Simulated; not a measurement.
Problem. SnSe in space group Pnma (No. 62; Sn on 4c, Se on 4c) is relaxed with DFT-r²SCAN with PAW potentials. What lattice parameters of the conventional cell result?

Solution. a = 11.689 Å, b = 4.125 Å, c = 4.696 Å.

Problem. Give the free coordinates with the occupied sites.

Solution. In one choice of origin and axes:

```
atom  site  symmetry       x       y       z
----  ----  --------  ------  ------  ------
Sn      4c       .m.  0.1202  0.7500  0.1243
Se      4c       .m.  0.1480  0.2500  0.5119
```

Problem. Is it a metal or does it have a gap at this level?

Solution. A gap of 1.01 eV, indirect.

Measured, for comparison: gap (eV) 0.91 [compiled measured gap; temperature not stated; as given in Manish Kothakonda, Aaron D. Kaplan, Eric B. Isaacs et al., ACS Materials Au (2022), arXiv:2208.02841] against 1.01 (no spin–orbit coupling). The calculation is for a static lattice.

Symmetry was held in the r²SCAN relaxation. A crystal of weakly bound layers computed without a dispersion correction: the cell and the soft elastic constants depend strongly on that. Scalar-relativistic: spin–orbit coupling is off unless named, which matters more the heavier the elements.

Potentials: the later of the program's two PAW sets.
